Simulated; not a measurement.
In DFT-PBE with PAW potentials, Y in the hcp (Mg type) structure (P6_3/mmc) relaxes to a = 3.658 Å, c = 5.680 Å. Y has 12 nearest neighbours from 3.54 Å (anticuboctahedral).

Electronic character: metallic (no gap).

Measured, for comparison: V (Å³/atom) 32.95 [static lattice; 0 K; as given in K. Lejaeghere, V. Van Speybroeck, G. Van Oost et al., Critical reviews in solid state and materials sciences (2013), arXiv:1204.2733] against 32.90. The calculation is for a static lattice.

Symmetry was held in the PBE relaxation. No spin polarisation was allowed. Axis ratios of metals converge slowly with the k-mesh, so a and c are less sure than the volume. Scalar-relativistic: spin–orbit coupling is off unless named, which matters more the heavier the elements.

Potentials: the later of the program's two PAW sets.
